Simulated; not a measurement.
Species: ethanethiol in its anti (Cs) conformer, charge 0, singlet. C2H6S (SMILES CCS).
B3LYP-D3(BJ)/def2-TZVP minimum from the program:
```xyz
9

C      1.5260     0.6696    -0.0051
C      0.0131     0.8318     0.0111
S     -0.7684    -0.8280    -0.0040
H     -2.0453    -0.4120     0.0134
H     -0.3062     1.3641     0.9064
H     -0.3226     1.3880    -0.8635
H      2.0088     1.6484     0.0036
H      1.8712     0.1133     0.8677
H      1.8548     0.1370    -0.8989
```

Total energies in hartree. Open shells are spin-unrestricted; no spin-orbit coupling. Correlated methods leave the cores frozen. No relativity. For partners of very few electrons the exact lower level stands in for a higher one.

```csv
species,HF/cc-pV(T+d)Z,CCSD(T)/cc-pV(T+d)Z,HF/cc-pV(Q+d)Z,CCSD(T)/cc-pV(Q+d)Z,CCSD(T)/cc-pV(D+d)Z,CCSDT(Q)/cc-pV(D+d)Z
1: C2H6S (SMILES CCS),-476.80680,-477.41208,-476.81570,-477.45475,-477.26037,-477.26211
2: C (triplet),-37.69157,-37.78076,-37.69331,-37.78654,-37.76038,-37.76071
3: S (triplet),-397.50938,-397.65444,-397.51264,-397.66785,-397.60412,-397.60456
4: H (doublet),-0.49981,-0.49981,-0.49995,-0.49995,-0.49928,-0.49928
```

**Question.** Work out the enthalpy of formation at 298 K (by atomisation, with harmonic B3LYP-D3(BJ) thermal terms and the atoms' measured values of the G2/97 table; no spin-orbit terms) in kcal/mol: take Hartree-Fock from cc-pV(Q+d)Z, extrapolate the CCSD(T) correlation energy as X^-3 (X = 3, 4), and add CCSDT(Q) - CCSD(T) in cc-pV(D+d)Z. The further terms named in the bracket sum to +1.20825 hartree. 1 hartree = 627.51 kcal/mol.

**Answer.** 
Species 1: correlation (64·(-0.63905) - 27·(-0.60528))/37 = -0.66369; step -0.00174; E1 = -476.81570 + (-0.66369) + (-0.00174) = -477.48113
Species 2: correlation (64·(-0.09323) - 27·(-0.08919))/37 = -0.09618; step -0.00033; E2 = -37.69331 + (-0.09618) + (-0.00033) = -37.78982
Species 3: correlation (64·(-0.15521) - 27·(-0.14506))/37 = -0.16262; step -0.00044; E3 = -397.51264 + (-0.16262) + (-0.00044) = -397.67570
Species 4: correlation (64·(0.00000) - 27·(0.00000))/37 = 0.00000; step +0.00000; E4 = -0.49995 + (0.00000) + (+0.00000) = -0.49995
+1·E1 -2·E2 -1·E3 -6·E4 +1.20825 = -0.01784 hartree = -11.2 kcal/mol. Measured: -11.1 kcal/mol, -46.4 kJ/mol (G2/97 table in ASE (Curtiss et al.)); atomic spin-orbit terms, which the calculations lack, would raise the computed values. The composite differs from it by -0.1 kcal/mol; core, relativistic and spin-orbit terms are not in it, and it is for the anti conformer alone, whereas the real gas is mostly the slightly lower gauche form.
